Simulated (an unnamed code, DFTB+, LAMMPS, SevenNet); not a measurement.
## Elastic constant C13 of α-quartz (SiO2): levels of theory against measurement

Reference value: 11.8 GPa (measured, 298 K, no zero-point or thermal correction, C14's sign depends on the axes; as tabulated in Xie et al. (2023), arXiv:2212.00284).

```tsv
level (code)	value (GPa)	cell (Å³/atom)
ionic model matsui1994 (rigid ions, LAMMPS)	13.8	12.34
ionic model pedone2006 (rigid ions, LAMMPS)	11.8	12.68
Vashishta SiO.1994.vashishta (LAMMPS)	65.0	13.15
DFTB Si–O set cp2k-nonscc-sid (DFTB+)	1.80	12.29
SevenNet-l3i5	8.61	13.42
LDA (unnamed code)	?	12.56
PBE (unnamed code)	20.3	12.56
PBEsol (unnamed code)	7.88	12.84
r²SCAN (unnamed code)	?	12.62
HSE06 (unnamed code)	?	13.07
```

### Question
Some entries are withheld; supply them. LDA and PBE were run at the measured cell, the other levels at their own relaxed cells.

### Answer

- LDA (unnamed code), value (GPa): 4.80
- r²SCAN (unnamed code), value (GPa): 12.0
- HSE06 (unnamed code), value (GPa): 6.95

Differences against the reference: ionic model matsui1994 +16.9 %, ionic model pedone2006 0.0 %, Vashishta SiO.1994.vashishta +451 %, DFTB Si–O set cp2k-nonscc-sid -85 %, SevenNet-l3i5 -27 %, LDA -59 %, PBE +72 %, PBEsol -33 %, r²SCAN +1.7 %, HSE06 -41 %.

The reference is not for a static lattice or low temperature, so close values are not ranked against it. Off by more than 25 %, or 35 % on the side where a correction would as a rule narrow the miss (bounds picked here): Vashishta SiO.1994.vashishta (+451 %), DFTB Si–O set cp2k-nonscc-sid (-85 %), PBE (+72 %), LDA (-59 %; like PBE, held at the measured cell), HSE06 (-41 %), PBEsol (-33 %), SevenNet-l3i5 (-27 %).

The reference isn't brought to a static lattice, while the calculations are for one, so the differences are not the levels' errors alone.  DFTB Si–O set cp2k-nonscc-sid: this tight-binding set is not self-consistent in the charges. Values are at the level's own relaxed cell; LDA and PBE are at the measured cell, where PBE is under 2.3 to 2.6 GPa of compression and LDA under about 0.8 GPa of tension. C13 of quartz changes strongly with pressure, so these two differences come partly from the held cell and do not show what either functional gives at its own relaxed cell. Cutoffs differ between the levels. The unnamed code's density-functional and Hartree–Fock values are scalar-relativistic unless marked +SOC, with PAW data made under PBE.

Empirical potentials (Vashishta SiO.1994.vashishta, ionic model matsui1994, ionic model pedone2006) are fitted to chosen data: where that held the value shown, agreement is built in, and what lay outside the fit can be far off. Machine-learned potentials (SevenNet-l3i5) are trained on DFT data: a solid inside that data is no test of them.

Differences are worked out from the printed values.
